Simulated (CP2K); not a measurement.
# CHFO (formyl fluoride) at PM3

Aim: the vertical ionisation energy of CHFO (formyl fluoride) at PM3, from 2 runs. 

The calculation is run with CP2K 2026.2.

3 further runs of the same task are left out: 3 set aside as unsound or not needed.

**Measured values to compare with.**

From NIST CCCBDB, for the gas: dipole moment 2.02 D.

The runs below are set against these values where they give the same quantity.

## 1. The structure to begin with

The species is CHFO (4 atoms), meant as a singlet with charge 0. As SMILES, `O=CF`. Geometry: relaxed at PBE0-D4/def2-TZVP.

Bond lengths: O1–C2 1.174 Å, C2–F3 1.336 Å, C2–H4 1.097 Å. Angles: O1–C2–F3 122.9°, O1–C2–H4 127.8°, F3–C2–H4 109.3°.

## 2. The energy at PM3

Contents of mol.inp:

```
&GLOBAL
  PROJECT_NAME mol
  RUN_TYPE ENERGY
  PRINT_LEVEL MEDIUM
&END GLOBAL

&FORCE_EVAL
  METHOD Quickstep
  &DFT
    CHARGE 0
    MULTIPLICITY 1
    &QS
      METHOD PM3
      EPS_DEFAULT 1.0E-10
      &SE
        &COULOMB
          CUTOFF [angstrom] 50
          RC_RANGE [angstrom] 0
        &END COULOMB
        &EXCHANGE
          CUTOFF [angstrom] 50
          RC_RANGE [angstrom] 0
        &END EXCHANGE
      &END SE
    &END QS
    ! isolated system
    &POISSON
      PERIODIC NONE
      POISSON_SOLVER ANALYTIC
    &END POISSON
    ! self-consistent field
    &SCF
      SCF_GUESS ATOMIC
      EPS_SCF 1.0E-06
      MAX_SCF 150
      ADDED_MOS 2
      &DIAGONALIZATION
        ALGORITHM STANDARD
      &END DIAGONALIZATION
      &MIXING
        METHOD DIRECT_P_MIXING
        ALPHA 0.4
      &END MIXING
    &END SCF
    &PRINT
      &MOMENTS
        PERIODIC F
        REFERENCE COM
        MAX_MOMENT 1
      &END MOMENTS
      &MO ON
        ENERGIES T
        OCCUPATION_NUMBERS T
        NDIGITS 6
        &EACH
          QS_SCF 0
        &END EACH
        ADD_LAST NUMERIC
      &END MO
      &HIRSHFELD OFF
      &END HIRSHFELD
    &END PRINT
  &END DFT
  ! atoms, cell and kinds
  &SUBSYS
    ! vacuum box
    &CELL
      ABC [angstrom] 9.5 9.9 9.5
      PERIODIC NONE
    &END CELL
    &COORD
      O     -0.889340     0.201180     0.827740
      C     -0.046400     0.067520     0.021620
      F      0.585200    -1.091810    -0.181820
      H      0.350540     0.823120    -0.667550
    &END COORD
    &TOPOLOGY
      &CENTER_COORDINATES
      &END CENTER_COORDINATES
    &END TOPOLOGY
  &END SUBSYS
&END FORCE_EVAL
```

Launch:

```bash
$ OMP_NUM_THREADS=1 cp2k.psmp mol.inp > mol.out
```

The log of the run:

```text
CP2K| version string:                                       CP2K version 2026.2
[...]
 GLOBAL| Method name                                                        CP2K
[...]
 GLOBAL| Run type                                                         ENERGY
[...]
                             - Atoms:                                          4
[...]
                             - Spherical basis functions:                     13
[...]
 Number of electrons:                                                         18
[...]
     1 P_Mix/Diag. 0.40E+00    0.0     0.75695940       -28.5015820392 -2.85E+01
[...]
    17 DIIS/Diag.  0.46E-07    0.0     0.00000010       -31.8972367004 -6.64E-13
  *** SCF run converged in    17 steps ***
  Core-core repulsion energy [eV]:                            819.23789829992006
  Core Hamiltonian energy [eV]:                             -1459.93619533503966
  Two-electron integral energy [eV]:                         -454.53930956719176
  Electronic energy [eV]:                                   -1687.20585011863545
  Total energy [eV]:                                         -867.96795181871539
  Atomic reference energy [eV]:                               864.23433141035719
  Heat of formation [kcal/mol]:                               -86.09933883473562
[...]
 SE_DIPOLE| Moment [Debye]         -0.96559161      -1.08827663       1.39289503
 SE_DIPOLE| Derivative [a.u.]       0.00000000       0.00000000       0.00000000
 ENERGY| Total FORCE_EVAL ( QS ) energy [hartree]            -31.897236700425573
[...]
```

It took 0.22 s on 1 thread of Arm Neoverse V2, shared host.

## 3. The doublet cation

Contents of mol.inp:

```
&GLOBAL
   PROJECT_NAME mol
   RUN_TYPE ENERGY
   PRINT_LEVEL MEDIUM
&END

&FORCE_EVAL
   METHOD QUICKSTEP
   &DFT
      CHARGE 1
      MULTIPLICITY 2
      UNRESTRICTED_KOHN_SHAM T
      &QS
         METHOD PM3
         EPS_DEFAULT 1.0E-10
         &SE
            &COULOMB
               CUTOFF [angstrom] 50
               RC_RANGE [angstrom] 0
            &END
            &EXCHANGE
               CUTOFF [angstrom] 50
               RC_RANGE [angstrom] 0
            &END
         &END
      &END
      &POISSON
         PERIODIC NONE
         POISSON_SOLVER ANALYTIC
      &END
      # SCF settings
      &SCF
         SCF_GUESS ATOMIC
         EPS_SCF 1.0E-06
         MAX_SCF 150
         ADDED_MOS 2
         &DIAGONALIZATION
            ALGORITHM STANDARD
         &END
         &MIXING
            METHOD DIRECT_P_MIXING
            ALPHA 0.4
         &END
      &END
      &PRINT
         &MOMENTS
            PERIODIC F
            REFERENCE COM
            MAX_MOMENT 1
         &END
         &MO ON
            ENERGIES T
            OCCUPATION_NUMBERS T
            NDIGITS 6
            &EACH
               QS_SCF 0
            &END
            ADD_LAST NUMERIC
         &END
         &HIRSHFELD OFF
         &END
      &END
   &END
   &SUBSYS
      # vacuum box
      &CELL
         ABC 9.5 9.9 9.5
         PERIODIC NONE
      &END
      &COORD
         O     -0.889340     0.201180     0.827740
         C     -0.046400     0.067520     0.021620
         F      0.585200    -1.091810    -0.181820
         H      0.350540     0.823120    -0.667550
      &END
      &TOPOLOGY
         &CENTER_COORDINATES
         &END
      &END
   &END
&END
```

Launch:

```bash
$ OMP_NUM_THREADS=1 cp2k.psmp mol.inp > mol.out
```

The log of the run:

```text
CP2K| version string:                                       CP2K version 2026.2
[...]
 GLOBAL| Method name                                                        CP2K
[...]
 GLOBAL| Run type                                                         ENERGY
[...]
                             - Atoms:                                          4
[...]
                             - Spherical basis functions:                     13
[...]
 Number of electrons:                                                          9
[...]
     1 P_Mix/Diag. 0.40E+00    0.0     0.37725800       -27.8800646872 -2.79E+01
[...]
    20 DIIS/Diag.  0.22E-06    0.0     0.00000054       -31.4679982023 -2.63E-11
  *** SCF run converged in    20 steps ***
  Core-core repulsion energy [eV]:                            819.23789829992006
  Core Hamiltonian energy [eV]:                             -1395.05401235724412
  Two-electron integral energy [eV]:                         -560.94332844609335
  Electronic energy [eV]:                                   -1675.52567658029079
  Total energy [eV]:                                         -856.28777828037062
  Atomic reference energy [eV]:                               864.23433141035719
  Heat of formation [kcal/mol]:                               183.25188307179261
[...]
 SE_DIPOLE| Moment [Debye]          0.27364750      -2.85583250       0.80194615
 SE_DIPOLE| Derivative [a.u.]       0.00000000       0.00000000       0.00000000
 ENERGY| Total FORCE_EVAL ( QS ) energy [hartree]            -31.467998202305949
[...]
```

Run time: 0.22 s. Hardware: 1 thread of Arm Neoverse V2, shared host.

## 4. Summary of results

At PM3:

| quantity | value |
| --- | --- |
| singlet CHFO: total energy | -31.89724 Eh |
| singlet CHFO: dipole moment | 2.01 D |
| singlet CHFO: HOMO energy | -12.12 eV |
| singlet CHFO: LUMO energy | 0.50 eV |
| singlet CHFO: HOMO–LUMO gap | 12.61 eV |
| singlet CHFO: heat of formation | -86.1 kcal/mol |
| doublet cation: total energy | -31.46800 Eh |
| doublet cation: HOMO energy (highest over α and β) | -21.85 eV |
| doublet cation: LUMO energy (lowest over α and β) | -11.24 eV |
| doublet cation: heat of formation | 183.3 kcal/mol |
| vertical ionisation energy (to the doublet cation) | 11.680 eV |

What this shows: The vertical ionisation energy comes to 11.68 eV (1127 kJ/mol). The measured dipole moment is 2.02 D (NIST CCCBDB); the computed value is within 0.01 D.
